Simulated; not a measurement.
# BH₄+ (singlet): inputs that go wrong at distance B1–H3 = 3.207 Å

2 inputs are run for BH₄+ (singlet) as typed; the log has to tell whether the result can be used and what must change.

Method: the settings change from run to run; program: unnamed code, Gaussian basis.

### Step 1. The system

The geometry derives from a PBE0/def2-TZVP stationary point (not a proven minimum). One bond is set to the value named and the two fragments are kept rigid.

5 atoms, charge 1, spin multiplicity 1.

Atoms are counted from 1 here; the program's logs count them from 0.

Bond lengths: B1–H2 1.210 Å, B1–H4 1.210 Å, B1–H5 1.210 Å. Angles: H2–B1–H4 90.0°, H2–B1–H5 180.0°, H4–B1–H5 90.0°.

### Step 2. Try 1

Contents of in.yaml:

```yaml
crystal:
  periodic: [false, false, false]
  atoms:
    - {symbol: B, position_ang: [-0.013194, 1.006665, 1.053338]}
    - {symbol: H, position_ang: [-0.013194, 0.956665, 0.753338]}
    - {symbol: H, position_ang: [-0.054118, -2.157206, 2.185642]}
    - {symbol: H, position_ang: [0.023712, 0.945206, -0.957666]}
    - {symbol: H, position_ang: [0.017972, -0.766187, -0.946328]}
basis:
  gaussian: {orbitals: STO-3G}
total_charge: 1
correlation: {method: fic_mrcisd_q, electrons: outside_noble_gas, active_space: {window: {electrons: 6, orbitals: 4}}}
```

The run is started by

```
> dft run in.yaml --threads 1 --pin off --events-out ev --progress --plain --max-ram 2393MiB
```

Output:

```text
Functional definition: HF
  name "HF"
  cite "Fock, Z. Phys. 61, 126 (1930) doi:10.1007/BF01340294"
  parent pbe
  exchange = exact_x
  correlation = 0
108 factors; integrals over basis functions are off by at most 6.3e-5 eV
mean field evaluation 1: about -610.2977 eV, gradient 8.1e0 eV
mean field evaluation 2: about -610.3170 eV, gradient 8.0e0 eV
mean field evaluation 4: about -611.4363 eV, gradient 4.4e0 eV
mean field evaluation 8: about -611.8706 eV, gradient 1.0e-1 eV
mean field evaluation 16: about -600.9136 eV, gradient 2.2e1 eV
mean field evaluation 32: about -597.2895 eV, gradient 2.3e1 eV
mean field -611.87092937 eV, -22.4858419133 hartree, gradient 1.7e-6 eV, S^2 0.000000; 2 other end points of the search recorded, 0 dependent functions left out; unrestricted orbitals would lower it
reference -611.87092937 eV, -22.4858419133 hartree; 4, 4 occupied and 5, 5 virtual orbitals, 108 factors
state -615.96654038 eV, -22.6363528420 hartree
contracted CI cycle   1: correlation 0.00000000 eV, 0.0000000000 hartree, residual 7.18e0 eV
contracted CI cycle   2: correlation -1.69234473 eV, -0.0621925216 hartree, residual 3.52e0 eV
contracted CI cycle   3: correlation -2.03560676 eV, -0.0748071686 hartree, residual 1.23e0 eV
contracted CI cycle   4: correlation -2.10378538 eV, -0.0773126867 hartree, residual 8.28e-1 eV
contracted CI cycle   5: correlation -2.12663694 eV, -0.0781524660 hartree, residual 3.43e-1 eV
contracted CI cycle   6: correlation -2.13147306 eV, -0.0783301903 hartree, residual 2.55e-1 eV
contracted CI cycle   7: correlation -2.13463449 eV, -0.0784463706 hartree, residual 2.00e-1 eV
contracted CI cycle   8: correlation -2.13662498 eV, -0.0785195197 hartree, residual 1.48e-1 eV
contracted CI cycle   9: correlation -2.13802045 eV, -0.0785708023 hartree, residual 1.19e-1 eV
contracted CI cycle  10: correlation -2.13865422 eV, -0.0785940930 hartree, residual 6.60e-2 eV
contracted CI cycle  11: correlation -2.13884601 eV, -0.0786011412 hartree, residual 4.50e-2 eV
contracted CI cycle  12: correlation -2.13896937 eV, -0.0786056746 hartree, residual 3.19e-2 eV
contracted CI cycle  13: correlation -2.13900340 eV, -0.0786069252 hartree, residual 1.19e-2 eV
contracted CI cycle  14: correlation -2.13900933 eV, -0.0786071429 hartree, residual 4.21e-3 eV
contracted CI cycle  15: correlation -2.13900996 eV, -0.0786071661 hartree, residual 1.99e-3 eV
contracted CI cycle  16: correlation -2.13901011 eV, -0.0786071717 hartree, residual 1.13e-3 eV
contracted CI cycle  17: correlation -2.13901017 eV, -0.0786071738 hartree, residual 8.07e-4 eV
contracted CI cycle  18: correlation -2.13901019 eV, -0.0786071748 hartree, residual 5.32e-4 eV
contracted CI cycle  19: correlation -2.13901021 eV, -0.0786071752 hartree, residual 2.42e-4 eV
contracted CI cycle  20: correlation -2.13901021 eV, -0.0786071753 hartree, residual 1.72e-4 eV
contracted CI cycle  21: correlation -2.13901021 eV, -0.0786071754 hartree, residual 1.70e-4 eV
contracted CI cycle  22: correlation -2.13901021 eV, -0.0786071755 hartree, residual 1.06e-4 eV
state -615.96654038 eV, -22.6363528420 hartree; corrected -618.61121559 eV, -22.7335428630 hartree
Total energy: -618.61121559 eV, -22.7335428630 hartree
```

Wall time 0.18 s (1 thread of Intel Xeon Platinum 8375C at 2.90GHz, shared host).

What is wrong: The run converged, which proves nothing about the input. One atom lies on top of another. The shortest distance is 0.30 Å, against 1.21 Å in the geometry of step 1. Its energy belongs to another geometry. Fix: restore its position.

### Step 3. Try 2

Contents of in.yaml:

```yaml
crystal:
  periodic: [false, false, false]
  atoms:
    - {symbol: B, position_ang: [0.002389, 0.095239, -0.096495]}
    - {symbol: H, position_ang: [-0.013194, 0.956665, 0.753338]}
    - {symbol: H, position_ang: [-0.054118, -2.157206, 2.185642]}
    - {symbol: H, position_ang: [0.023712, 0.945206, -0.957666]}
    - {symbol: H, position_ang: [0.017972, -0.766187, -0.946328]}
basis:
  gaussian: {orbitals: cc-pVDZ}
total_charge: 1
magnetization: {spin_polarized: false}
hamiltonian: {xc: {name: r2SCAN}}
correlation: {method: sc_nevpt2, electrons: outside_noble_gas}
```

The command is unchanged.

Output:

```text
Error: this correlation method needs an active space: name one as the reference
```

Run time: 0.03 s. Hardware: 1 thread of Intel Xeon Platinum 8375C at 2.90GHz, shared host.

**Diagnosis.** The run was refused. This method needs an active space and has none. To mend it, add an active_space block.

### Step 4. Summary

| try | level | ended | cause | time |
| --- | --- | --- | --- | --- |
| 1 | MRCISD+Q(6,4)/STO-3G | converged | one atom lies on top of another | 0.18 s |
| 2 | 'sc_nevpt2'/cc-pVDZ | refused | this method needs an active space and has none | 0.03 s |

1 converged, 1 refused. The input that converges on a wrong geometry or spin is the dangerous one: no error points at it, so geometry and ⟨S²⟩ have to be checked.
